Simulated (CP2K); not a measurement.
# C2H3F (SMILES C=CF) at BLYP-D3(BJ)/DZVP-MOLOPT-SR-GTH (core potential)

Aim: the vertical singlet–triplet gap of C2H3F at BLYP-D3(BJ)/DZVP-MOLOPT-SR-GTH (core potential), from 2 runs. 

The results are computed with CP2K 2026.2.

**Experimental background.**

NIST CCCBDB quotes, for the gas: dipole moment 1.43 D.

How close the calculation comes is told below.

## Step 1: The molecule

C2H3F has 6 atoms, charge 0, and is taken as a singlet. SMILES: `C=CF`. The coordinates come from a PBE0-D4/def2-TZVP relaxation.

Bond lengths: C1–C2 1.316 Å, C2–F3 1.336 Å, C1–H4 1.082 Å, C1–H5 1.081 Å, C2–H6 1.084 Å. Angles: C1–C2–F3 122.3°, C1–C2–H6 125.7°, F3–C2–H6 112.0°, C2–C1–H4 121.6°, C2–C1–H5 119.2°, H4–C1–H5 119.2°.

## Step 2: The energy at BLYP-D3(BJ)/DZVP-MOLOPT-SR-GTH (core potential)

molecule.xyz reads:

```xyz
6

C     -0.536200     0.076400    -0.442800
C      0.490000    -0.016300     0.376600
F      0.966200    -1.192400     0.795500
H     -1.043900    -0.803300    -0.816600
H     -0.880200     1.054100    -0.749700
H      1.046100     0.817400     0.790700
```

mol.inp reads:

```
&GLOBAL
  PROJECT_NAME mol
  RUN_TYPE ENERGY
  PRINT_LEVEL MEDIUM
&END GLOBAL

&FORCE_EVAL
  METHOD Quickstep
  &DFT
    BASIS_SET_FILE_NAME BASIS_MOLOPT
    POTENTIAL_FILE_NAME GTH_POTENTIALS
    &QS
      METHOD GPW
      EPS_DEFAULT 1.0E-10
    &END QS
    &MGRID
      CUTOFF 400
      REL_CUTOFF 50
      NGRIDS 4
    &END MGRID
    &POISSON
      PERIODIC NONE
      POISSON_SOLVER MULTIPOLE
    &END POISSON
    &SCF
      SCF_GUESS ATOMIC
      EPS_SCF 1.0E-06
      MAX_SCF 100
      ADDED_MOS 10
      &DIAGONALIZATION
        ALGORITHM STANDARD
      &END DIAGONALIZATION
      &MIXING
        METHOD DIRECT_P_MIXING
        ALPHA 0.4
      &END MIXING
    &END SCF
    &XC
      &XC_FUNCTIONAL BLYP
      &END XC_FUNCTIONAL
      &VDW_POTENTIAL
        POTENTIAL_TYPE PAIR_POTENTIAL
        &PAIR_POTENTIAL
          TYPE DFTD3(BJ)
          PARAMETER_FILE_NAME dftd3.dat
          REFERENCE_FUNCTIONAL BLYP
          R_CUTOFF 15
        &END PAIR_POTENTIAL
      &END VDW_POTENTIAL
    &END XC
    &PRINT
      &MOMENTS
        PERIODIC F
        REFERENCE COM
        MAX_MOMENT 1
      &END MOMENTS
      &MO ON
        ENERGIES T
        OCCUPATION_NUMBERS T
        NDIGITS 6
        &EACH
          QS_SCF 0
        &END EACH
        ADD_LAST NUMERIC
      &END MO
      &HIRSHFELD OFF
      &END HIRSHFELD
    &END PRINT
  &END DFT
  &SUBSYS
    &CELL
      ABC 9.1 9.2 8.6
      PERIODIC NONE
    &END CELL
    &TOPOLOGY
      COORD_FILE_NAME molecule.xyz
      COORD_FILE_FORMAT XYZ
      &CENTER_COORDINATES
      &END CENTER_COORDINATES
    &END TOPOLOGY
    &KIND C
      BASIS_SET DZVP-MOLOPT-SR-GTH-q4
      POTENTIAL GTH-BLYP-q4
    &END KIND
    &KIND F
      BASIS_SET DZVP-MOLOPT-SR-GTH-q7
      POTENTIAL GTH-BLYP-q7
    &END KIND
    &KIND H
      BASIS_SET DZVP-MOLOPT-SR-GTH-q1
      POTENTIAL GTH-BLYP-q1
    &END KIND
  &END SUBSYS
&END FORCE_EVAL
```

Run with:

```
$ OMP_NUM_THREADS=1 cp2k.psmp -i mol.inp -o mol.out
```

The program printed, shortened:

```text
CP2K| version string:                                       CP2K version 2026.2
[...]
 GLOBAL| Method name                                                        CP2K
[...]
 GLOBAL| Run type                                                         ENERGY
[...]
 DFT| Spin restricted Kohn-Sham (RKS) calculation                            RKS
 DFT| Multiplicity                                                             1
[...]
 DFT| Charge                                                                   0
[...]
 FUNCTIONAL| BECKE88:
 FUNCTIONAL| LYP:
[...]
 QS| Method:                                                                 GPW
[...]
 QS| Density cutoff [a.u.]:                                                200.0
[...]
 QS| Relative density cutoff [a.u.]:                                        25.0
[...]
                             - Atoms:                                          6
[...]
                             - Spherical basis functions:                     54
[...]
 Number of electrons:                                                         18
[...]
     1 P_Mix/Diag. 0.40E+00    0.7     0.92069296       -36.7928021211 -3.68E+01
[...]
    14 DIIS/Diag.  0.92E-06    0.7     0.00000026       -37.3307035196 -1.05E-11
  *** SCF run converged in    14 steps ***
[...]
  Overlap energy of the core charge distribution:               0.00000238172867
  Self energy of the core charge distribution:                -95.57348485603792
  Core Hamiltonian energy:                                     28.09499637262890
  Hartree energy:                                              39.30380583813762
  Exchange-correlation energy:                                 -9.15082731151764
  Dispersion energy:                                           -0.00519594454211
  Total energy:                                               -37.33070351960247
[...]
                     Mulliken Population Analysis
 #  Atom  Element  Kind  Atomic population                           Net charge
       1     C        1          4.108479                             -0.108479
       2     C        1          3.855487                              0.144513
       3     F        2          7.177085                             -0.177085
       4     H        3          0.955506                              0.044494
       5     H        3          0.952364                              0.047636
       6     H        3          0.951079                              0.048921
 # Total charge                             18.000000                 -0.000000
[...]
  Dipole moment [Debye]
    X= -0.4189258E+00 Y=  0.1143643E+01 Z= -0.3677886E+00  Total=      1.2722762
 ENERGY| Total FORCE_EVAL ( QS ) energy [hartree]            -37.330703519602473
[...]
```

It took 11 s on 1 thread of Arm Neoverse V1, shared host; peak memory 0.68 GiB.

## Step 3: The triplet at the same level

qs.inp reads:

```
&FORCE_EVAL
 METHOD QUICKSTEP
 &DFT
  BASIS_SET_FILE_NAME BASIS_MOLOPT
  POTENTIAL_FILE_NAME GTH_POTENTIALS
  MULTIPLICITY 3
  LSD T
  ! Quickstep
  &QS
   METHOD GPW
   EPS_DEFAULT 1.0E-10
  &END QS
  ! plane-wave cutoff in Ry
  &MGRID
   CUTOFF 400
   REL_CUTOFF 50
   NGRIDS 4
  &END MGRID
  &POISSON
   PERIODIC NONE
   POISSON_SOLVER MULTIPOLE
  &END POISSON
  &SCF
   SCF_GUESS ATOMIC
   EPS_SCF 1.0E-06
   MAX_SCF 40
   &OT
    MINIMIZER DIIS
    PRECONDITIONER FULL_ALL
   &END OT
   &OUTER_SCF
    EPS_SCF 1.0E-06
    MAX_SCF 10
   &END OUTER_SCF
  &END SCF
  ! functional
  &XC
   &XC_FUNCTIONAL BLYP
   &END XC_FUNCTIONAL
   &VDW_POTENTIAL
    POTENTIAL_TYPE PAIR_POTENTIAL
    &PAIR_POTENTIAL
     TYPE DFTD3(BJ)
     PARAMETER_FILE_NAME dftd3.dat
     REFERENCE_FUNCTIONAL BLYP
     R_CUTOFF 15
    &END PAIR_POTENTIAL
   &END VDW_POTENTIAL
  &END XC
  &PRINT
   &MOMENTS
    PERIODIC F
    REFERENCE COM
    MAX_MOMENT 1
   &END MOMENTS
   &MO_CUBES
    NLUMO 5
    NHOMO -1
    WRITE_CUBE F
   &END MO_CUBES
   &HIRSHFELD OFF
   &END HIRSHFELD
  &END PRINT
 &END DFT
 &SUBSYS
  &CELL
   ABC 9.1 9.2 8.6
   PERIODIC NONE
  &END CELL
  &COORD
   C     -0.536200     0.076400    -0.442800
   C      0.490000    -0.016300     0.376600
   F      0.966200    -1.192400     0.795500
   H     -1.043900    -0.803300    -0.816600
   H     -0.880200     1.054100    -0.749700
   H      1.046100     0.817400     0.790700
  &END COORD
  &TOPOLOGY
   &CENTER_COORDINATES
   &END CENTER_COORDINATES
  &END TOPOLOGY
  &KIND C
   BASIS_SET DZVP-MOLOPT-SR-GTH-q4
   POTENTIAL GTH-BLYP-q4
  &END KIND
  &KIND F
   BASIS_SET DZVP-MOLOPT-SR-GTH-q7
   POTENTIAL GTH-BLYP-q7
  &END KIND
  &KIND H
   BASIS_SET DZVP-MOLOPT-SR-GTH-q1
   POTENTIAL GTH-BLYP-q1
  &END KIND
 &END SUBSYS
&END FORCE_EVAL
&GLOBAL
 PROJECT qs
 RUN_TYPE ENERGY
 PRINT_LEVEL MEDIUM
&END GLOBAL
```

Run with:

```
$ OMP_NUM_THREADS=1 cp2k.psmp -i qs.inp -o qs.out
```

The program printed, shortened:

```text
CP2K| version string:                                       CP2K version 2026.2
[...]
 GLOBAL| Method name                                                        CP2K
[...]
 GLOBAL| Run type                                                         ENERGY
[...]
 DFT| Spin unrestricted (spin-polarized) Kohn-Sham calculation               UKS
 DFT| Multiplicity                                                             3
[...]
 DFT| Charge                                                                   0
[...]
 FUNCTIONAL| BECKE88:
 FUNCTIONAL| LYP:
[...]
 QS| Method:                                                                 GPW
[...]
 QS| Density cutoff [a.u.]:                                                200.0
[...]
 QS| Relative density cutoff [a.u.]:                                        25.0
[...]
                             - Atoms:                                          6
[...]
                             - Spherical basis functions:                     54
[...]
 Number of electrons:                                                         10
[...]
     1 OT DIIS     0.15E+00    1.4     0.08912367       -35.9056647926 -3.59E+01
[...]
    21 OT DIIS     0.15E+00    1.5     0.00000083       -37.1659359868 -9.67E-10
  *** SCF run converged in    21 steps ***
[...]
  Overlap energy of the core charge distribution:               0.00000238172867
  Self energy of the core charge distribution:                -95.57348485603792
  Core Hamiltonian energy:                                     28.43374621855070
  Hartree energy:                                              39.19610323147199
  Exchange-correlation energy:                                 -9.21710701800931
  Dispersion energy:                                           -0.00519594454211
  Total energy:                                               -37.16593598683797
[...]
  Dipole moment [Debye]
    X= -0.5323341E+00 Y=  0.1015767E+01 Z= -0.4548949E+00  Total=      1.2337311
[...]
 HOMO - LUMO gap [eV] :    3.640271
 ENERGY| Total FORCE_EVAL ( QS ) energy [hartree]            -37.165935986837972
[...]
```

It took 34 s on 1 thread of Arm Neoverse V1, shared host; peak memory 0.87 GiB.

## Step 4: What came out

At BLYP-D3(BJ)/DZVP-MOLOPT-SR-GTH (core potential):

| quantity | value |
| --- | --- |
| singlet: total energy | -37.33070 Eh |
| singlet: dipole moment | 1.27 D |
| singlet: HOMO energy | -6.21 eV |
| singlet: LUMO energy | -0.43 eV |
| singlet: HOMO–LUMO gap | 5.78 eV |
| singlet: dispersion energy | -13.64 kJ/mol |
| triplet: total energy | -37.16594 Eh |
| triplet: dipole moment | 1.23 D |
| triplet: HOMO energy (highest over α and β) | -1.69 eV |
| triplet: dispersion energy | -13.64 kJ/mol |
| triplet: ⟨S²⟩ | 2.006 |
| vertical energy of the triplet above the singlet | 4.484 eV |

In words: At this shape the triplet lies 4.48 eV (433 kJ/mol) above the singlet. At BLYP-D3(BJ)/DZVP-MOLOPT-SR-GTH: Experiment gives 1.43 D for the dipole moment (NIST CCCBDB), so the computed value is 0.16 D (11 %) too low.
